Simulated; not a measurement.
**Ladder of methods for the work function of the (100) face of fcc Ag**

Reference value: 4.36 ± 0.05 eV (measured, temperature not stated, sources range from 4.36 to 4.42; as tabulated in Patra et al. (2017), arXiv:1702.08515).

| level (code) | value (eV) | difference (eV) |
|---|---|---|
| LDA | 4.70 | +0.34 |
| PBE | 4.26 | -0.10 |
| PBEsol | 4.40 | +0.040 |

Nearest, and too close to rank with a margin of 0.10 eV (twice that across the reference) picked here for doubts on the reference and the settings, and for temperature and zero-point motion: PBEsol (+0.040 eV), PBE (-0.10 eV). LDA (+0.34 eV) lies farthest from it. Within 0.3 eV: PBE, PBEsol.

Computed faces are unreconstructed. Each level is taken at its own relaxed cell. The program's density-functional and Hartree–Fock values are scalar-relativistic unless marked +SOC, with PAW data made under PBE.

Differences are worked out from the printed values.

The program is an electronic-structure code.
